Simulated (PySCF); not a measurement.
Calculation: PySCF 2.14.0 with M06-2X/def2-TZVP // B3LYP-D3(BJ)/def2-TZVP.

```python
import json, numpy as np
from pyscf import gto, dft
from fastk import lowrank_exchange
atoms = """
N     -0.001409     0.425611    -0.000001
H     -0.805511    -0.215474     0.000003
H      0.806920    -0.210136    -0.000003
"""
def scf(charge, spin, dm0=None):
    mol = gto.M(atom=atoms, basis='def2-tzvp', ecp={}, charge=charge, spin=spin, verbose=4, max_memory=5040)
    mf = dft.KS(mol, xc='m062x').density_fit(auxbasis="def2-universal-jkfit")
    mf.grids.level = 4
    mf.conv_tol = 1e-8
    mf.max_cycle = 60
    mf.kernel(dm0)
    if not mf.converged:
        mf = mf.newton().run(mf.mo_coeff, mf.mo_occ).undo_soscf()
    return mf
mf = scf(0, 1)
lowrank_exchange(mf)  # same exchange matrices as the stock routine, built faster for response steps
mo, _, stable, _ = mf.stability(return_status=True)
if not stable:
    mf.kernel(mf.make_rdm1(mo, mf.mo_occ))
e, occ = np.ravel(mf.mo_energy), np.ravel(mf.mo_occ)
ev = 27.211386245988
occupied, empty = np.sort(e[occ > 0]) * ev, np.sort(e[occ == 0]) * ev
print("highest occupied levels (eV):", np.round(occupied[-6:], 3))
print("lowest empty levels (eV):", np.round(empty[:6], 3))
res = dict(converged=bool(mf.converged), energy=mf.e_tot, dispersion=float(mf.get_dispersion()) if mf.do_disp() else 0.0, nlc=bool(mf.do_nlc()), nao=mf.mol.nao, cycles=mf.cycles,
           occupied=occupied[-8:].tolist(), empty=empty[:8].tolist(), dipole=mf.dip_moment().tolist(), s2=float(mf.spin_square()[0]),
           mulliken=mf.mulliken_pop(verbose=3)[1].tolist(), meta_lowdin=mf.mulliken_meta(verbose=3)[1].tolist())
res["spin_pop"] = mf.mulliken_spin_pop(verbose=3)[1].tolist()
json.dump(res, open("result.json", "w"))
```

Output (fastk is a local helper that only speeds up exchange builds; the second block of atomic charges is the meta-Löwdin one):

```
nuclear repulsion = 7.53219909919157
number of shells = 19
number of NR pGTOs = 62
number of NR cGTOs = 43
basis = def2-tzvp
ecp = {}

******** <class 'pyscf.df.df_jk.DFUKS'> ********
method = DFUKS
initial guess = minao
damping factor = 0
level_shift factor = 0
DIIS = <class 'pyscf.scf.diis.CDIIS'>
diis_start_cycle = 1
diis_space = 8
diis_damp = 0
SCF conv_tol = 1e-08
SCF conv_tol_grad = None
SCF max_cycles = 60
direct_scf = False
number electrons alpha = 5  beta = 4
XC library pyscf.dft.libxc version 7.1.2
    S. Lehtola, C. Steigemann, M. J. T. Oliveira, and M. A. L. Marques,  SoftwareX 7, 1–5 (2018)
XC functionals = m062x
    Y. Zhao and D. G. Truhlar,  Theor. Chem. Acc. 120, 215 (2008)
    Y. Zhao and D. G. Truhlar,  Theor. Chem. Acc. 120, 215 (2008)
radial grids:
    Treutler-Ahlrichs [JCP 102, 346 (1995); DOI:10.1063/1.469408] (M4) radial grids

becke partition: Becke, JCP 88, 2547 (1988); DOI:10.1063/1.454033
grids dens level: 4
symmetrized grids: False
small_rho_cutoff = 0
tot grids = 59296
******** <class 'pyscf.df.df.DF'> ********
auxbasis = def2-universal-jkfit
init E= -55.6736879701659
  alpha nocc = 5  HOMO = -0.259408303627872  LUMO = 0.0527893974251228
  beta  nocc = 4  HOMO = -0.351891323837968  LUMO = -0.259408303627861

WARN: HOMO -0.259408303627872 >= LUMO -0.259408303627861

cycle= 1 E= -55.860080078582  delta_E= -0.186  |g|= 0.128  |ddm|= 0.734
  alpha nocc = 5  HOMO = -0.376477815836858  LUMO = 0.0535055846446255
  beta  nocc = 4  HOMO = -0.365993360869581  LUMO = -0.0634903989654063
  HOMO = -0.36599336087  LUMO = -0.0634903989654  gap/eV = 8.23152
cycle= 2 E= -55.868081335814  delta_E= -0.008  |g|= 0.0438  |ddm|= 0.124
  alpha nocc = 5  HOMO = -0.390272755232735  LUMO = 0.0606335760837631
  beta  nocc = 4  HOMO = -0.382434118201573  LUMO = -0.0677287371770916
  HOMO = -0.382434118202  LUMO = -0.0677287371771  gap/eV = 8.56357
cycle= 3 E= -55.8689052054724  delta_E= -0.000824  |g|= 0.0183  |ddm|= 0.033
  alpha nocc = 5  HOMO = -0.384345470091769  LUMO = 0.0631291351016365
  beta  nocc = 4  HOMO = -0.374379748589739  LUMO = -0.0595564012489085
  HOMO = -0.37437974859  LUMO = -0.0595564012489  gap/eV = 8.56678
cycle= 4 E= -55.8690619061641  delta_E= -0.000157  |g|= 0.00633  |ddm|= 0.0142
  alpha nocc = 5  HOMO = -0.387628191345641  LUMO = 0.0636842060819767
  beta  nocc = 4  HOMO = -0.374979043092644  LUMO = -0.0597510725819426
  HOMO = -0.374979043093  LUMO = -0.0597510725819  gap/eV = 8.57779
cycle= 5 E= -55.8690952322758  delta_E= -3.33e-05  |g|= 0.0014  |ddm|= 0.00672
  alpha nocc = 5  HOMO = -0.387671041667769  LUMO = 0.0640127535248496
  beta  nocc = 4  HOMO = -0.374350328375577  LUMO = -0.0591798758905071
  HOMO = -0.374350328376  LUMO = -0.0591798758905  gap/eV = 8.57622
cycle= 6 E= -55.8690980006466  delta_E= -2.77e-06  |g|= 0.000276  |ddm|= 0.00247
  alpha nocc = 5  HOMO = -0.387736966573716  LUMO = 0.0640641980661414
  beta  nocc = 4  HOMO = -0.374348823495239  LUMO = -0.0592263505194772
  HOMO = -0.374348823495  LUMO = -0.0592263505195  gap/eV = 8.57492
cycle= 7 E= -55.8690981156886  delta_E= -1.15e-07  |g|= 4.37e-05  |ddm|= 0.000566
  alpha nocc = 5  HOMO = -0.387726211159327  LUMO = 0.0640753932941749
  beta  nocc = 4  HOMO = -0.374340317633859  LUMO = -0.0592333248946453
  HOMO = -0.374340317634  LUMO = -0.0592333248946  gap/eV = 8.57450
cycle= 8 E= -55.8690981194119  delta_E= -3.72e-09  |g|= 6.74e-06  |ddm|= 0.000117
  alpha nocc = 5  HOMO = -0.387727029660606  LUMO = 0.0640755784905807
  beta  nocc = 4  HOMO = -0.374342204426924  LUMO = -0.0592355226995913
  HOMO = -0.374342204427  LUMO = -0.0592355226996  gap/eV = 8.57449
Extra cycle  E= -55.8690981194749  delta_E= -6.3e-11  |g|= 3.29e-06  |ddm|= 1.09e-05
converged SCF energy = -55.8690981194749  <S^2> = 0.75382748  2S+1 = 2.0038238
uhf_internal: lowest eigs of H = [0.14673774 0.46330807 0.58571313]
<class 'pyscf.df.df_jk.DFUKS'> wavefunction is stable in the internal stability analysis
highest occupied levels (eV): [-24.4   -14.87  -14.373 -11.095 -10.551 -10.186]
lowest empty levels (eV): [-1.612  1.733  1.744  3.525  3.613  9.282]
Dipole moment(X, Y, Z, Debye):  0.00654, -1.97363,  0.00000
 ** Mulliken atomic charges   ( Nelec_alpha | Nelec_beta ) **
charge of  0N =     -0.47394  (     4.27045      3.20349 )
charge of  1H =      0.23697  (     0.36477      0.39825 )
charge of  2H =      0.23697  (     0.36477      0.39825 )
 ** Mulliken pop alpha/beta on meta-lowdin orthogonal AOs **
 ** Mulliken atomic charges   ( Nelec_alpha | Nelec_beta ) **
charge of  0N =     -0.43505  (     4.24902      3.18603 )
charge of  1H =      0.21752  (     0.37549      0.40698 )
charge of  2H =      0.21752  (     0.37549      0.40698 )
 ** Mulliken Spin Density (per atom)  **
spin density of  0 N =      1.06696
spin density of  1 H =     -0.03348
spin density of  2 H =     -0.03348
```

Cost: around 40 core-seconds (rough).
